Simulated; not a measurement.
Q: InSb (zinc blende, F-43m) is relaxed with plane-wave PAW r²SCAN. What lattice parameters of the conventional cell result?

A: a = 6.557 Å.

Q: Is it a metal or does it have a gap at this level?

A: No gap at this level.

Measured, for comparison: gap (eV) 0.26 [E0, Γ; static lattice; as given in arXiv:2302.06325] against 0.00 (no spin–orbit coupling); a (Å) 6.468 [static lattice; 0 K; as given in Daniel Mejia-Rodriguez, S. B. Trickey, Physical review. B. (2018), arXiv:1807.09216] against 6.557. The calculation is for a static lattice.

The cell was relaxed with r²SCAN under the symmetry of its start. Spin–orbit coupling is left out wherever it is not named.

Potentials: the earlier of the program's two PAW sets. The files were generated under PBE; for other functionals the program regenerates the frozen cores, and for LDA and PBEsol the local potential too.
